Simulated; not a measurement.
In DFT-PBEsol with PAW potentials, Ga₂O₃ in the monoclinic phase (C2/m; Pearson symbol mS20) relaxes to a = 12.279 Å, b = 3.047 Å, c = 5.810 Å, β = 103.7°. Ga on 4i has 6 nearest neighbours from 1.94 Å (octahedral); Ga on 4i has 4 nearest neighbours from 1.84 Å (tetrahedral); O on 4i has 3 nearest neighbours from 1.84 Å (trigonal planar). Against the elements it lies at -1890 meV/atom, with no fitted shifts.

It is gapped at this level: 2.22 eV (smallest direct gap 2.25 eV). HSE06 on the same cell gives 4.13 eV. Gap from PBEsol with spin–orbit coupling: 2.22 eV. Electrons at the band edge weigh 0.22, 0.23, 0.24 mₑ (principal values). The hole mass is 3.1, 3.4, 4.4 mₑ (principal values).

The bulk modulus is 162 GPa. The elastic constants imply a Debye temperature near 534 K. Born charges are Ga +2.90 to +3.27, O -2.17 to -1.98 e.

Measured, for comparison: gap (eV) 4.85 [ARPES, indirect, as cited; room temperature; as given in Kelsey A. Mengle, Guangsha Shi, Dylan Bayerl et al., Applied Physics Letters (2016), arXiv:1902.02681] against 2.22 (2.22 with spin–orbit coupling); HSE06 4.13. The calculation is for a static lattice.

The cell was relaxed with PBEsol under the symmetry of its start. The references are the lowest solids computed at this level, not always the standard phases (solids in place of the gases). Scalar-relativistic: spin–orbit coupling is off unless named, which matters more the heavier the elements.

Potentials: the earlier of the program's two PAW sets. The files were generated under PBE; for other functionals the program regenerates the frozen cores, and for LDA and PBEsol the local potential too.
